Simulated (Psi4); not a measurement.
# PN (phosphorus nitride) at LRC-wPBEh/6-31G(d,p) (density fitting, Cartesian functions)

We compute a geometry optimisation of PN (phosphorus nitride). 

The results are computed with Psi4 1.11.

3 further runs of the same task are left out: 3 set aside as unsound or not needed.

### 1 The structure to begin with

PN has 2 atoms, charge 0, and is taken as a singlet. SMILES: `N#P`. The bond length is the measured one. The run starts from this shape.

Bond lengths: N1–P2 1.491 Å.

### 2 A geometry optimisation at LRC-wPBEh/6-31G(d,p) (density fitting, Cartesian functions)

np.dat reads:

```
memory 1600 MB

molecule {
  N
  P 1 R2

  R2 = 1.490866
  symmetry c1
  no_reorient
  no_com
}

set {
  reference rks
  scf_type mem_df
  geom_maxiter 50
  g_convergence qchem
}

e, wfn = optimize("lrc-wpbeh/6-31G**", return_wfn=True)
```

Command:

```bash
$ psi4 -i np.dat -o np.out -n 1
```

What values should one expect? Wanted: total energy at the end; dipole moment; HOMO energy; LUMO energy; HOMO–LUMO gap; bond length.

**Answer.** As computed:

Level: LRC-wPBEh/6-31G** (density fitting, Cartesian functions).

| quantity | value |
| --- | --- |
| total energy at the end | -395.85573 Eh |
| dipole moment | 2.50 D |
| HOMO energy | -11.07 eV |
| LUMO energy | -0.30 eV |
| HOMO–LUMO gap | 10.77 eV |
| bond length | 1.486 Å |

In words: At the final geometry: Bond lengths: N1–P2 1.486 Å. The optimisation took 3 steps and changed the energy by -0.001 eV. The measured dipole moment is 2.75 D (NIST CCCBDB); the computed value is 0.25 D (9 %) too low. Experiment gives 1.491 Å for the bond length (Huber and Herzberg, Constants of Diatomic Molecules), so the computed value is 0.005 Å (0.3 %) too low.

**Sources of the measured values.**

From NIST CCCBDB, for the gas: dipole moment 2.75 D.

Huber and Herzberg, Constants of Diatomic Molecules quotes, for the gas: bond length 1.49087 Å.

The Psi4 run behind this (2 atoms in its input) took 4.8 s on one thread of Intel Xeon Platinum 8581C (Emerald Rapids). The host was shared with other jobs, which can slow a run.
